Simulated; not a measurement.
Bi$_{2}$Te$_{3}$ in space group R-3m (No. 166; Bi on 6c, Te on 6c, Te on 3a) is relaxed with DFT-PBE with PAW potentials. What lattice parameters of the conventional cell result?

a = 4.448 Å, c = 31.943 Å.

Give the free coordinates with the occupied sites.

In one choice of origin and axes:

| atom | site | symmetry | x | y | z |
|---|---|---|---|---|---|
| Bi | 6c | 3m | 0.0000 | 0.0000 | 0.3976 |
| Te | 6c | 3m | 0.0000 | 0.0000 | 0.2152 |
| Te | 3a | -3m | 0.0000 | 0.0000 | 0.0000 |

Is it a metal or does it have a gap at this level?

A gap of 0.50 eV, direct.

Measured, for comparison: a (Å) 4.386 [temperature not stated; as given in Xin Luo, Michael B. Sullivan, Su Ying Quek, Physical Review B (2012), arXiv:1308.1523] against 4.448; c (Å) 30.497 [temperature not stated; as given in Xin Luo, Michael B. Sullivan, Su Ying Quek, Physical Review B (2012), arXiv:1308.1523] against 31.943. The calculation is for a static lattice.

Symmetry was held in the PBE relaxation. A crystal of weakly bound layers computed without a dispersion correction: the cell and the soft elastic constants depend strongly on that. Spin–orbit coupling is left out wherever it is not named.

Potentials: the later of the program's two PAW sets.
